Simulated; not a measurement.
SnS (Pnma, No. 62) was calculated with r²SCAN (PAW).

Settings: plane-wave cutoff 500 eV, 10×10×4 k mesh (along the axes of the cell as run), Fermi–Dirac smearing 0.05 eV, scalar-relativistic PAW data made under PBE.

Cell (relaxed at this level):

```
CELL_PARAMETERS angstrom
      3.95756     0.00000     0.00000
      0.00000     4.55256     0.00000
      0.00000     0.00000    11.33521
ATOMIC_POSITIONS crystal
  Sn 0.25000 0.36468 0.62080
  Sn 0.25000 0.13532 0.12080
  Sn 0.75000 0.63532 0.37920
  Sn 0.75000 0.86468 0.87920
  S  0.25000 0.01173 0.34807
  S  0.25000 0.48827 0.84807
  S  0.75000 0.98827 0.65193
  S  0.75000 0.51173 0.15193
```

Task: Give the computed band gap.

Result: 
- band gap: 1.27 eV (on the SCF k mesh)

Measured, for comparison: band gap 1.08 eV (temperature not stated, not corrected to a static lattice, compiled measured gap; kind and temperature not stated; as tabulated in Kothakonda et al. (2022), arXiv:2208.02841).

Note: the cell comes from a level without a dispersion term, which matters for the spacing of layers, chains or molecules; the relaxation could not lower the start's symmetry, so the cell can be a saddle point above a distorted one; the volume lies 5 % above that of the published cell.

Spin–orbit coupling is not included.

Computed values are for the static lattice.
